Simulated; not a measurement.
**C₅H₆N+: single points with varied inputs**

How do the results and run time of C₅H₆N+ respond when the settings are drawn wide?

Program: an electronic-structure code, Gaussian basis. Level of theory: the settings change from run to run. These are calculated values, not measurements.

## (1) The relaxed structure

An earlier PBE0-D4 in a triple-zeta def2 set relaxation fixed the geometry.

SMILES `c1cc[nH+]cc1`, 12 atoms, charge 1, spin multiplicity 1.

Atoms are counted from 1 here; the program's logs count them from 0.

Bond lengths: C1–C2 1.389 Å, C1–C6 1.389 Å, C1–H7 1.084 Å, C2–C3 1.375 Å, C2–H8 1.082 Å, C3–N4 1.341 Å, C3–H9 1.082 Å, N4–C5 1.341 Å, N4–H10 1.014 Å, C5–C6 1.375 Å, C5–H11 1.082 Å, C6–H12 1.082 Å. Angles: C2–C1–C6 120.1°, C2–C1–H7 120.0°, C6–C1–H7 120.0°, C1–C2–C3 119.0°, C1–C2–H8 121.5°, C3–C2–H8 119.5°, C2–C3–N4 119.3°, C2–C3–H9 123.8°, N4–C3–H9 116.8°, C3–N4–C5 123.3°, C3–N4–H10 118.4°, C5–N4–H10 118.4°, N4–C5–C6 119.3°, N4–C5–H11 116.8°, C6–C5–H11 123.8°, C1–C6–C5 119.0°, C1–C6–H12 121.5°, C5–C6–H12 119.5°.

## (2) HSE06/def2-mTZVPP

Options: D4 dispersion.

in.yaml reads:

```yaml
crystal:
  periodic: [false, false, false]
  atoms:
    - {symbol: C, position_ang: [-1.030323, -0.911671, 0.135931]}
    - {symbol: C, position_ang: [0.119654, -1.044895, 0.903822]}
    - {symbol: C, position_ang: [1.131537, -0.126929, 0.752124]}
    - {symbol: N, position_ang: [0.985427, 0.872074, -0.129916]}
    - {symbol: C, position_ang: [-0.109579, 1.031342, -0.886848]}
    - {symbol: C, position_ang: [-1.146353, 0.136567, -0.768273]}
    - {symbol: H, position_ang: [-1.837854, -1.626576, 0.242211]}
    - {symbol: H, position_ang: [0.235066, -1.852309, 1.614464]}
    - {symbol: H, position_ang: [2.059026, -0.155415, 1.308501]}
    - {symbol: H, position_ang: [1.740804, 1.540540, -0.229525]}
    - {symbol: H, position_ang: [-0.116402, 1.874780, -1.564468]}
    - {symbol: H, position_ang: [-2.031002, 0.262502, -1.378013]}
basis:
  gaussian: {orbitals: def2-mTZVPP}
total_charge: 1
hamiltonian: {xc: {name: HSE06}, dispersion: d4}
output: {forces: true}
```

Run with:

```
> dft run in.yaml --threads 2 --pin off --events-out ev --progress --plain --max-ram 32768MiB --backend cpu
```

The log of the run, cut to the lines that bear on the results:

```text
Functional definition: HSE06
  name "HSE06"
  cite "Heyd, Scuseria & Ernzerhof, J. Chem. Phys. 118, 8207 (2003) doi:10.1063/1.1564060"
  cite "Krukau, Vydrov, Izmaylov & Scuseria, J. Chem. Phys. 125, 224106 (2006) doi:10.1063/1.2404663"
  cite "Heyd & Scuseria, J. Chem. Phys. 120, 7274 (2004) doi:10.1063/1.1668634"
  cite "Ernzerhof & Perdew, J. Chem. Phys. 109, 3313 (1998) doi:10.1063/1.476928"
  cite "Perdew, Burke & Ernzerhof, Phys. Rev. Lett. 77, 3865 (1996) doi:10.1103/PhysRevLett.77.3865"
  parent pbe
[...]
  # The whole range is PBE's own exchange, as in plane waves. The composition of these papers is wPBEh.
[...]
1380 factors; integrals over basis functions are off by at most 1.0e-3 eV
99 factors; integrals over basis functions are off by at most 2.6e-7 eV
[...]
mean field -6759.84821111 eV, -248.4198397686 hartree, gradient 6.9e-5 eV, S^2 0.000000; 0 other end points of the search recorded, 0 dependent functions left out
[...]
reference -6759.84824316 eV, -248.4198409466 hartree; 21, 21 occupied and 128, 128 virtual orbitals, 1380 factors
Total energy: -6760.04111901 eV, -248.4269290033 hartree
Atom 0 at    -1.030323    -0.911671     0.135931 Å, force    -0.019742    -0.018308     0.002045 eV/Å
Atom 1 at     0.119654    -1.044895     0.903822 Å, force     0.004095    -0.008309     0.004620 eV/Å
Atom 2 at     1.131537    -0.126929     0.752124 Å, force     0.051239    -0.049770     0.072450 eV/Å
Atom 3 at     0.985427     0.872074    -0.129916 Å, force     0.007793     0.007097    -0.000943 eV/Å
Atom 4 at    -0.109579     1.031342    -0.886848 Å, force    -0.054992     0.049014    -0.070135 eV/Å
Atom 5 at    -1.146353     0.136567    -0.768273 Å, force    -0.006884     0.002516    -0.006549 eV/Å
Atom 6 at    -1.837854    -1.626576     0.242211 Å, force    -0.023820    -0.020472     0.003560 eV/Å
Atom 7 at     0.235066    -1.852309     1.614464 Å, force     0.000693    -0.027823     0.024772 eV/Å
Atom 8 at     2.059026    -0.155415     1.308501 Å, force     0.023402     0.005167     0.008124 eV/Å
Atom 9 at     1.740804     1.540540    -0.229525 Å, force     0.043045     0.038033    -0.005672 eV/Å
Atom 10 at    -0.116402     1.874780    -1.564468 Å, force     0.006967     0.020582    -0.012932 eV/Å
Atom 11 at    -2.031002     0.262502    -1.378013 Å, force    -0.031795     0.002272    -0.019339 eV/Å
Dipole moment:     0.293139     0.259296    -0.038739 e Å
```

Run time: 15 s. Hardware: 2 threads, shared host.

Largest force 0.102 eV/Å.

## (3) B3LYP5/x2c-TZVPPall

Set apart from the defaults: atoms shaken by 0.15 Å.

in.yaml reads:

```yaml
crystal:
  periodic: [false, false, false]
  atoms:
    - {symbol: C, position_ang: [-1.235007, -0.826217, 0.504098]}
    - {symbol: C, position_ang: [0.158089, -0.760194, 0.886128]}
    - {symbol: C, position_ang: [1.380517, -0.083054, 0.701718]}
    - {symbol: N, position_ang: [0.981131, 1.125078, -0.161373]}
    - {symbol: C, position_ang: [-0.240262, 1.037564, -0.591175]}
    - {symbol: C, position_ang: [-1.168053, 0.282298, -0.502956]}
    - {symbol: H, position_ang: [-2.247521, -1.518959, -0.079745]}
    - {symbol: H, position_ang: [0.104097, -1.771633, 1.563482]}
    - {symbol: H, position_ang: [2.034394, -0.382075, 1.144701]}
    - {symbol: H, position_ang: [1.768458, 1.677680, -0.495382]}
    - {symbol: H, position_ang: [-0.082762, 1.597243, -1.545026]}
    - {symbol: H, position_ang: [-1.782724, 0.251383, -1.312768]}
basis:
  gaussian: {orbitals: x2c-TZVPPall}
total_charge: 1
hamiltonian: {xc: {name: B3LYP5}}
output: {forces: true}
```

The command is unchanged.

The log of the run, cut to the lines that bear on the results:

```text
Functional definition: B3LYP5
  name "B3LYP5"
  cite "Stephens, Devlin, Chabalowski & Frisch, J. Phys. Chem. 98, 11623 (1994) doi:10.1021/j100096a001"
  cite "Becke, Phys. Rev. A 38, 3098 (1988) doi:10.1103/PhysRevA.38.3098"
  cite "Lee, Yang & Parr, Phys. Rev. B 37, 785 (1988) doi:10.1103/PhysRevB.37.785"
  cite "Vosko, Wilk & Nusair, Can. J. Phys. 58, 1200 (1980) doi:10.1139/p80-159"
[...]
1409 factors; their error is unknown
[...]
mean field -6758.50705543 eV, -248.3705532063 hartree, gradient 2.0e-5 eV, S^2 0.000000; 0 other end points of the search recorded, 0 dependent functions left out
[...]
reference -6758.50730302 eV, -248.3705623051 hartree; 21, 21 occupied and 249, 249 virtual orbitals, 1409 factors
Total energy: -6758.50730302 eV, -248.3705623051 hartree
Relativity: scalar
Atom 0 at    -1.235007    -0.826217     0.504098 Å, force     0.137515     4.032254    -7.145968 eV/Å
[...]
Atom 2 at     1.380517    -0.083054     0.701718 Å, force   -19.712226     8.437976   -10.693183 eV/Å
Atom 3 at     0.981131     1.125078    -0.161373 Å, force     5.126823    -5.394512     5.827644 eV/Å
Atom 4 at    -0.240262     1.037564    -0.591175 Å, force     9.959758    10.664959    -6.422927 eV/Å
Atom 5 at    -1.168053     0.282298    -0.502956 Å, force    -9.375487    -9.695861     4.239477 eV/Å
Atom 6 at    -2.247521    -1.518959    -0.079745 Å, force     3.392618     1.050906     3.485717 eV/Å
Atom 7 at     0.104097    -1.771633     1.563482 Å, force     2.058126     2.303772    -1.099770 eV/Å
Atom 8 at     2.034394    -0.382075     1.144701 Å, force    14.551906    -4.918474     8.401650 eV/Å
Atom 9 at     1.768458     1.677680    -0.495382 Å, force    -0.836734     0.393584    -0.323512 eV/Å
Atom 10 at    -0.082762     1.597243    -1.545026 Å, force    -1.682043     0.432749     0.455168 eV/Å
Atom 11 at    -1.782724     0.251383    -1.312768 Å, force    -2.359700     0.320356    -1.758137 eV/Å
Dipole moment:     0.209762     0.044518    -0.250117 e Å
```

Wall time 16 s (2 threads, shared host); peak memory 0.82 GiB.

Largest force 23.961 eV/Å.

## (4) wB97M-V/6-31G

This run has unrestricted orbitals, a grid of angular degree 47, the search for lower states set to off.

in.yaml reads:

```yaml
crystal:
  periodic: [false, false, false]
  atoms:
    - {symbol: C, position_ang: [-1.030323, -0.911671, 0.135931]}
    - {symbol: C, position_ang: [0.119654, -1.044895, 0.903822]}
    - {symbol: C, position_ang: [1.131537, -0.126929, 0.752124]}
    - {symbol: N, position_ang: [0.985427, 0.872074, -0.129916]}
    - {symbol: C, position_ang: [-0.109579, 1.031342, -0.886848]}
    - {symbol: C, position_ang: [-1.146353, 0.136567, -0.768273]}
    - {symbol: H, position_ang: [-1.837854, -1.626576, 0.242211]}
    - {symbol: H, position_ang: [0.235066, -1.852309, 1.614464]}
    - {symbol: H, position_ang: [2.059026, -0.155415, 1.308501]}
    - {symbol: H, position_ang: [1.740804, 1.540540, -0.229525]}
    - {symbol: H, position_ang: [-0.116402, 1.874780, -1.564468]}
    - {symbol: H, position_ang: [-2.031002, 0.262502, -1.378013]}
basis:
  gaussian: {orbitals: 6-31G, final_grid: {core_spheres: 20, valence_spheres: 16, degree: 47}}
total_charge: 1
magnetization: {spin_polarized: true, initial_magnetization: 0}
hamiltonian: {xc: {name: wB97M-V}}
scf: {lower_state_search: off}
output: {forces: true}
```

Same command.

The log of the run, cut to the lines that bear on the results:

```text
Functional definition: wB97M-V
  name "wB97M-V"
  cite "Mardirossian & Head-Gordon, J. Chem. Phys. 144, 214110 (2016) doi:10.1063/1.4952647"
  cite "Becke, J. Chem. Phys. 107, 8554 (1997) doi:10.1063/1.475007"
  cite "Vydrov & Van Voorhis, J. Chem. Phys. 133, 244103 (2010) doi:10.1063/1.3521275"
  # Of w^i u^j: cxij and so on, Table III.
[...]
  gx(w, u) = 1 - cx + cx01*u + cx10*w
  gss(w, u) = css00 + css04*u^4 + css10*w + css20*w^2 + css43*w^4*u^3
  gos(w, u) = cos00 + cos10*w + (cos20 + cos21*u)*w^2 + (cos60 + cos61*u)*w^6
[...]
      + integral(e_c_pw_mod_opposite_spin*gos(b97_w_opposite, b97_u_opposite)) + vv10(b, c)
[...]
959 factors; integrals over basis functions are off by at most 2.0e-4 eV
305 factors; integrals over basis functions are off by at most 3.7e-6 eV
[...]
Atom 4 at    -0.109579     1.031342    -0.886848 Å, force    -0.317060     0.513879    -0.592100 eV/Å
Atom 5 at    -1.146353     0.136567    -0.768273 Å, force    -0.433177     0.101294    -0.330788 eV/Å
Atom 6 at    -1.837854    -1.626576     0.242211 Å, force    -0.001758    -0.000901     0.000683 eV/Å
Atom 7 at     0.235066    -1.852309     1.614464 Å, force    -0.018727    -0.004488    -0.004801 eV/Å
Atom 8 at     2.059026    -0.155415     1.308501 Å, force    -0.026534    -0.043141     0.017884 eV/Å
Atom 9 at     1.740804     1.540540    -0.229525 Å, force     0.082421     0.072856    -0.010876 eV/Å
Atom 10 at    -0.116402     1.874780    -1.564468 Å, force    -0.047440    -0.023547    -0.009001 eV/Å
Atom 11 at    -2.031002     0.262502    -1.378013 Å, force    -0.006769    -0.015890     0.009648 eV/Å
Dipole moment:     0.306594     0.271193    -0.040516 e Å
Checks for a lower state left out: stability, starts, cluster_reference, orbital_swaps, neighbouring_geometries, increment
```

Run time: 9.1 s. Hardware: 2 threads, shared host.

Largest force 0.846 eV/Å, ⟨S²⟩ 0.000.

## (5) wB97X-V/x2c-TZVPPall

in.yaml: that of step 4 with these lines changed.

```diff
@@ -16,7 +16,4 @@
 basis:
-  gaussian: {orbitals: 6-31G, final_grid: {core_spheres: 20, valence_spheres: 16, degree: 47}}
+  gaussian: {orbitals: x2c-TZVPPall}
 total_charge: 1
-magnetization: {spin_polarized: true, initial_magnetization: 0}
-hamiltonian: {xc: {name: wB97M-V}}
-scf: {lower_state_search: off}
-output: {forces: true}
+hamiltonian: {xc: {name: wB97X-V}}
```

The command is unchanged.

The log of the run, cut to the lines that bear on the results:

```text
Functional definition: wB97X-V
  name "wB97X-V"
  cite "Mardirossian & Head-Gordon, Phys. Chem. Chem. Phys. 16, 9904 (2014) doi:10.1039/C3CP54374A"
  cite "Becke, J. Chem. Phys. 107, 8554 (1997) doi:10.1063/1.475007"
  cite "Vydrov & Van Voorhis, J. Chem. Phys. 133, 244103 (2010) doi:10.1063/1.3521275"
[...]
      + integral(e_c_pw_opposite_spin*poly(b97_u_opposite, cos0, cos1)) + vv10(b, c)
1409 factors; their error is unknown
351 factors; integrals over basis functions are off by at most 5.7e-6 eV
[...]
mean field -6769.49868535 eV, -248.7744881554 hartree, gradient 5.2e-5 eV, S^2 0.000000; 0 other end points of the search recorded, 0 dependent functions left out
reference -6769.49868345 eV, -248.7744880858 hartree; 21, 21 occupied and 249, 249 virtual orbitals, 1409 factors
Total energy: -6769.49868345 eV, -248.7744880858 hartree
Relativity: scalar
```

Wall time 20 s (2 threads, shared host); peak memory 0.72 GiB.

## (6) revPBE/def2-mTZVP

Set apart from the defaults: D3(BJ) dispersion.

in.yaml: that of step 5 with these lines changed.

```diff
@@ -16,4 +16,5 @@
 basis:
-  gaussian: {orbitals: x2c-TZVPPall}
+  gaussian: {orbitals: def2-mTZVP}
 total_charge: 1
-hamiltonian: {xc: {name: wB97X-V}}
+hamiltonian: {xc: {name: revPBE}, dispersion: d3bj}
+output: {forces: true}
```

Launched as before.

The log of the run, cut to the lines that bear on the results:

```text
Functional definition: revPBE
  name "revPBE"
  cite "Zhang & Yang, Phys. Rev. Lett. 80, 890 (1998) doi:10.1103/PhysRevLett.80.890"
  cite "Perdew, Burke & Ernzerhof, Phys. Rev. Lett. 77, 3865 (1996) doi:10.1103/PhysRevLett.77.3865"
[...]
1322 factors; their error is unknown
[...]
mean field -6766.19266509 eV, -248.6529941521 hartree, gradient 2.8e-5 eV, S^2 0.000000; 0 other end points of the search recorded, 0 dependent functions left out
[...]
reference -6766.19271237 eV, -248.6529958896 hartree; 21, 21 occupied and 111, 111 virtual orbitals, 1322 factors
Total energy: -6766.94745598 eV, -248.6807322055 hartree
Atom 0 at    -1.030323    -0.911671     0.135931 Å, force    -0.345467    -0.306470     0.045052 eV/Å
Atom 1 at     0.119654    -1.044895     0.903822 Å, force    -0.022696    -0.324172     0.242227 eV/Å
Atom 2 at     1.131537    -0.126929     0.752124 Å, force     0.466285    -0.226763     0.451986 eV/Å
Atom 3 at     0.985427     0.872074    -0.129916 Å, force     0.330181     0.292440    -0.043416 eV/Å
Atom 4 at    -0.109579     1.031342    -0.886848 Å, force    -0.238406     0.430582    -0.480504 eV/Å
Atom 5 at    -1.146353     0.136567    -0.768273 Å, force    -0.355366    -0.013198    -0.194311 eV/Å
Atom 6 at    -1.837854    -1.626576     0.242211 Å, force    -0.199020    -0.175615     0.026591 eV/Å
Atom 7 at     0.235066    -1.852309     1.614464 Å, force     0.028442    -0.204300     0.181419 eV/Å
Atom 8 at     2.059026    -0.155415     1.308501 Å, force     0.225976    -0.013336     0.139559 eV/Å
Atom 9 at     1.740804     1.540540    -0.229525 Å, force     0.343176     0.303630    -0.045251 eV/Å
Atom 10 at    -0.116402     1.874780    -1.564468 Å, force    -0.008087     0.205161    -0.168996 eV/Å
Atom 11 at    -2.031002     0.262502    -1.378013 Å, force    -0.225017     0.032042    -0.154356 eV/Å
Dipole moment:     0.298166     0.263748    -0.039395 e Å
```

Wall time 6.5 s (2 threads, shared host).

Largest force 0.688 eV/Å.

## (7) rPW86-PBE/cc-pVTZ-DK

Set apart from the defaults: coordinates scaled by 1.05.

in.yaml reads:

```yaml
crystal:
  periodic: [false, false, false]
  atoms:
    - {symbol: C, position_ang: [-1.081839, -0.957254, 0.142728]}
    - {symbol: C, position_ang: [0.125636, -1.097140, 0.949013]}
    - {symbol: C, position_ang: [1.188114, -0.133275, 0.789730]}
    - {symbol: N, position_ang: [1.034698, 0.915678, -0.136412]}
    - {symbol: C, position_ang: [-0.115058, 1.082909, -0.931191]}
    - {symbol: C, position_ang: [-1.203670, 0.143396, -0.806686]}
    - {symbol: H, position_ang: [-1.929747, -1.707904, 0.254322]}
    - {symbol: H, position_ang: [0.246819, -1.944924, 1.695187]}
    - {symbol: H, position_ang: [2.161977, -0.163186, 1.373926]}
    - {symbol: H, position_ang: [1.827845, 1.617567, -0.241001]}
    - {symbol: H, position_ang: [-0.122223, 1.968519, -1.642691]}
    - {symbol: H, position_ang: [-2.132552, 0.275627, -1.446914]}
basis:
  gaussian: {orbitals: cc-pVTZ-DK}
total_charge: 1
hamiltonian: {xc: {name: rPW86-PBE}}
output: {forces: true}
```

The command is unchanged.

The log of the run, cut to the lines that bear on the results:

```text
Functional definition: rPW86-PBE
  name "rPW86-PBE"
  cite "Murray, Lee & Langreth, J. Chem. Theory Comput. 5, 2754 (2009) doi:10.1021/ct900365q"
  cite "Perdew, Burke & Ernzerhof, Phys. Rev. Lett. 77, 3865 (1996) doi:10.1103/PhysRevLett.77.3865"
  parent pbe
[...]
1363 factors; their error is unknown
[...]
mean field -6785.95580181 eV, -249.3792760305 hartree, gradient 1.1e-5 eV, S^2 0.000000; 0 other end points of the search recorded, 0 dependent functions left out
[...]
reference -6785.95590640 eV, -249.3792798742 hartree; 21, 21 occupied and 243, 243 virtual orbitals, 1363 factors
Total energy: -6785.95590640 eV, -249.3792798742 hartree
Relativity: scalar
Atom 0 at    -1.081839    -0.957254     0.142728 Å, force     0.582738     0.514584    -0.077604 eV/Å
Atom 1 at     0.125636    -1.097140     0.949013 Å, force    -0.009053     0.769973    -0.625556 eV/Å
Atom 2 at     1.188114    -0.133275     0.789730 Å, force    -0.694440    -0.090198    -0.323987 eV/Å
Atom 3 at     1.034698     0.915678    -0.136412 Å, force    -0.365096    -0.322868     0.048276 eV/Å
Atom 4 at    -0.115058     1.082909    -0.931191 Å, force    -0.119259    -0.627293     0.433107 eV/Å
Atom 5 at    -1.203670     0.143396    -0.806686 Å, force     0.849263    -0.030514     0.511883 eV/Å
Atom 6 at    -1.929747    -1.707904     0.254322 Å, force     1.174389     1.040212    -0.154200 eV/Å
Atom 7 at     0.246819    -1.944924     1.695187 Å, force    -0.157243     1.183838    -1.033339 eV/Å
Atom 8 at     2.161977    -0.163186     1.373926 Å, force    -1.350378     0.080045    -0.841790 eV/Å
Atom 9 at     1.827845     1.617567    -0.241001 Å, force    -1.260251    -1.115294     0.166181 eV/Å
Atom 10 at    -0.122223     1.968519    -1.642691 Å, force     0.052870    -1.229451     1.012021 eV/Å
Atom 11 at    -2.132552     0.275627    -1.446914 Å, force     1.296460    -0.173035     0.885008 eV/Å
Dipole moment:     0.275270     0.243484    -0.036377 e Å
```

Wall time 19 s (2 threads, shared host).

Largest force 1.691 eV/Å.

## (8) rPW86-PBE/x2c-TZVPPall

Options: multiplicity 3, D4 dispersion, the search for lower states set to full.

in.yaml reads:

```yaml
crystal:
  periodic: [false, false, false]
  atoms:
    - {symbol: C, position_ang: [-1.030323, -0.911671, 0.135931]}
    - {symbol: C, position_ang: [0.119654, -1.044895, 0.903822]}
    - {symbol: C, position_ang: [1.131537, -0.126929, 0.752124]}
    - {symbol: N, position_ang: [0.985427, 0.872074, -0.129916]}
    - {symbol: C, position_ang: [-0.109579, 1.031342, -0.886848]}
    - {symbol: C, position_ang: [-1.146353, 0.136567, -0.768273]}
    - {symbol: H, position_ang: [-1.837854, -1.626576, 0.242211]}
    - {symbol: H, position_ang: [0.235066, -1.852309, 1.614464]}
    - {symbol: H, position_ang: [2.059026, -0.155415, 1.308501]}
    - {symbol: H, position_ang: [1.740804, 1.540540, -0.229525]}
    - {symbol: H, position_ang: [-0.116402, 1.874780, -1.564468]}
    - {symbol: H, position_ang: [-2.031002, 0.262502, -1.378013]}
basis:
  gaussian: {orbitals: x2c-TZVPPall}
total_charge: 1
magnetization: {spin_polarized: true, initial_magnetization: 2}
hamiltonian: {xc: {name: rPW86-PBE}, dispersion: d4}
scf: {lower_state_search: full}
output: {forces: true}
```

Same command.

The log of the run, cut to the lines that bear on the results:

```text
Functional definition: rPW86-PBE
  name "rPW86-PBE"
  cite "Murray, Lee & Langreth, J. Chem. Theory Comput. 5, 2754 (2009) doi:10.1021/ct900365q"
  cite "Perdew, Burke & Ernzerhof, Phys. Rev. Lett. 77, 3865 (1996) doi:10.1103/PhysRevLett.77.3865"
  parent pbe
[...]
1409 factors; their error is unknown
[...]
mean field -6782.73023909 eV, -249.2607387868 hartree, gradient 1.3e-5 eV, S^2 2.004418; 14 other end points of the search recorded, 0 dependent functions left out
[...]
reference -6782.73034547 eV, -249.2607426963 hartree; 22, 20 occupied and 248, 250 virtual orbitals, 1409 factors
Total energy: -6783.01598832 eV, -249.2712398774 hartree
Relativity: scalar
Atom 0 at    -1.030323    -0.911671     0.135931 Å, force    -1.689774    -1.494611     0.223338 eV/Å
Atom 1 at     0.119654    -1.044895     0.903822 Å, force    -0.601521    -0.979067     0.432124 eV/Å
Atom 2 at     1.131537    -0.126929     0.752124 Å, force     1.578024    -0.710201     1.477043 eV/Å
Atom 3 at     0.985427     0.872074    -0.129916 Å, force     2.635472     2.331860    -0.347785 eV/Å
Atom 4 at    -0.109579     1.031342    -0.886848 Å, force    -0.740431     1.453189    -1.586287 eV/Å
Atom 5 at    -1.146353     0.136567    -0.768273 Å, force    -1.090809    -0.521951    -0.211310 eV/Å
Atom 6 at    -1.837854    -1.626576     0.242211 Å, force     0.018858     0.017064    -0.002232 eV/Å
Atom 7 at     0.235066    -1.852309     1.614464 Å, force     0.014614    -0.096827     0.087163 eV/Å
Atom 8 at     2.059026    -0.155415     1.308501 Å, force     0.052568    -0.056082     0.074633 eV/Å
Atom 9 at     1.740804     1.540540    -0.229525 Å, force    -0.010008    -0.008855     0.001368 eV/Å
Atom 10 at    -0.116402     1.874780    -1.564468 Å, force    -0.060168     0.049176    -0.073759 eV/Å
Atom 11 at    -2.031002     0.262502    -1.378013 Å, force    -0.106826     0.016305    -0.074296 eV/Å
Dipole moment:     0.281284     0.248820    -0.037158 e Å
```

It took 2.7 min on 2 threads, shared host; peak memory 1.1 GiB.

Largest force 3.536 eV/Å, ⟨S²⟩ 2.004.

(Continued in part 2 of 2.)
